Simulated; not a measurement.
**ZnTe, first-principles data**

ZnTe:
```xyz
2
Lattice="0.0000 3.0329 3.0329 3.0329 0.0000 3.0329 3.0329 3.0329 0.0000" Properties=species:S:1:pos:R:3 pbc="T T T"
Te     4.5494     4.5494     4.5494
Zn     0.0000     0.0000     0.0000
```

Space group F-43m (No. 216), zinc blende; conventional cell a = b = c = 6.0658 Å, α = β = γ = 90.00°.

Method: PBEsol in a plane-wave PAW code. Geometry: relaxed at this level of theory. Other levels are named where they apply.

**Cell and energy**

```
Property                                                      Result
-----------------------------------------------------  -------------
Volume per atom                                             27.90 Å³
Density                                                   5.74 g/cm³
Formation energy from the elements (no fitted shifts)  -0.40 eV/atom
```

**Electronic structure**

```
Property                                                                                                 Value
------------------------------------------------  ------------------------------------------------------------
Band gap                                                                                      1.24 eV (direct)
Valence-band maximum                                                                                      at Γ
Conduction-band minimum                                                                                   at Γ
Electron effective mass                                                                   0.083 mₑ (isotropic)
Electron effective mass with spin–orbit coupling                                          0.076 mₑ (isotropic)
Hole effective mass, band 1 of 3 at the edge          0.44 along [100], 2.7 along [110], 0.99 along [111] (mₑ)
Hole effective mass, band 2 of 3 at the edge         0.44 along [100], 0.44 along [110], 0.99 along [111] (mₑ)
Hole effective mass, band 3 of 3 at the edge      0.084 along [100], 0.072 along [110], 0.069 along [111] (mₑ)
HSE06 gap on the PBEsol cell                                                                           2.37 eV
Gap with spin–orbit coupling                                                                           0.96 eV
```

**Mechanics**

```
Item                                                                                          Value
-----------------------------------------------------------  --------------------------------------
Bulk modulus (Birch–Murnaghan fit)                                                         50.3 GPa
Pressure derivative B′                                                                          4.7
Elastic constants (relaxed ions, GPa)                            C11 = 71.3, C12 = 39.9, C44 = 32.3
Mechanical stability                                         stable (all eigenvalues of C positive)
Hill bulk and shear moduli                                                        50.4 and 24.2 GPa
Young's modulus                                                                            62.6 GPa
Poisson's ratio                                                                                0.29
Debye temperature from the elastic constants                                                  225 K
Piezoelectric stress constants (proper, relaxed ions, C/m²)                  e14 = e25 = e36 = 0.08
```

**Dielectric response**

```
Property                                                 Value
----------------------------------------  --------------------
Electronic dielectric constant ε∞ (DFPT)                  9.07
Born charges (a third of the trace)       Te -1.97, Zn +1.97 e
Largest static χ(2) component                         160 pm/V
```

Measured values beside these (the calculation is for a static lattice, so differences also hold thermal and zero-point effects unless the basis says static lattice):

```tsv
quantity	measured	PBEsol	basis and source
gap (eV)	2.43	1.24 (0.96 with spin–orbit coupling); HSE06 2.37	direct; static lattice; as given in Anna Miglio, Véronique Brousseau-Couture, Emile Godbout et al., npj Computational Materials (2020), arXiv:2011.12765
a (Å)	6.104	6.066	room temperature; as given in Martin Albrecht, Beate Paulus, Hermann Stoll, Physical review. B, Condensed matter (1997), arXiv:cond-mat/9706128
B₀ (GPa)	51.0	50.3	room temperature; as given in Determination of phase transition pressures of ZnTe under quasihydrostatic conditions, doi 10.1007/BF00998350 (1994)
ε∞	7.30	9.07	room temperature; 300 K; as given in arXiv:1907.03971
K_Hill (GPa)	51.0	50.4	temperature not stated; as given in Cormac Toher, Corey Oses, Jose J. Plata et al., Physical Review Materials (2017), arXiv:1611.05714
G_Hill (GPa)	23.4	24.2	temperature not stated; as given in Cormac Toher, Corey Oses, Jose J. Plata et al., Physical Review Materials (2017), arXiv:1611.05714
C11 (GPa)	71.1	71.3	temperature not stated; as given in arXiv:1811.08464
C12 (GPa)	40.7	39.9	temperature not stated; as given in arXiv:1811.08464
C44 (GPa)	31.3	32.3	temperature not stated; as given in arXiv:1811.08464
```

Symmetry was held in the PBEsol relaxation. Signs of piezoelectric constants follow the polarity of the cell as given. The references are the lowest solids computed at this level, not always the standard phases. Spin–orbit coupling is left out wherever it is not named.

Potentials: the later of the program's two PAW sets.
